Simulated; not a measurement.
Results of revPBE (plane waves, PAW) for hcp Tl.

Run with plane-wave cutoff 520 eV, 18×18×10 k mesh (along the axes of the cell as run), Fermi–Dirac smearing 0.05 eV, scalar-relativistic PAW data made under PBE.

Energies at three volumes about the minimum:

```
V (Å³/atom)  E − E_lowest (meV/atom)
-----------  -----------------------
32.373                          0.92
33.034                          0.00
33.695                          0.83
```

Fit a parabola by hand: where is the minimum, and what is the bulk modulus?

Slopes: (0.00 − 0.92)/(33.034 − 32.373) = -1.392 and (0.83 − 0.00)/(33.695 − 33.034) = 1.256 meV/Å³. Curvature E″ = 2 × (1.256 − (-1.392))/(33.695 − 32.373) = 4.006 meV/Å⁶. From the middle of the first interval, the slope vanishes at V0 = 32.7035 − (-1.392)/4.006 = 33.051 Å³/atom. B = V0 E″ = 33.051 × 4.006 meV/Å³ × 0.1602 GPa per meV/Å³ = 21.2 GPa. The full Birch–Murnaghan fit to all volumes gives V0 = 33.036 Å³/atom and B0 = 21.3 GPa.

Shape and atoms are relaxed at each volume.

Measured, for comparison: bulk modulus 37.4 GPa (copied from a table, unchecked, extrapolated to 0 K and zero-point effects removed; as tabulated in Lejaeghere et al. (2013), arXiv:1204.2733). Computed (rounded) less measured: bulk modulus not scored (unchecked).

Note: the cell is over a tenth larger than the published one: the level's own overestimate first of all, though another phase or state, or a fault of the published cell, is possible; the bulk modulus comes from volumes at which shape and atoms were relaxed.

The program is an electronic-structure code.
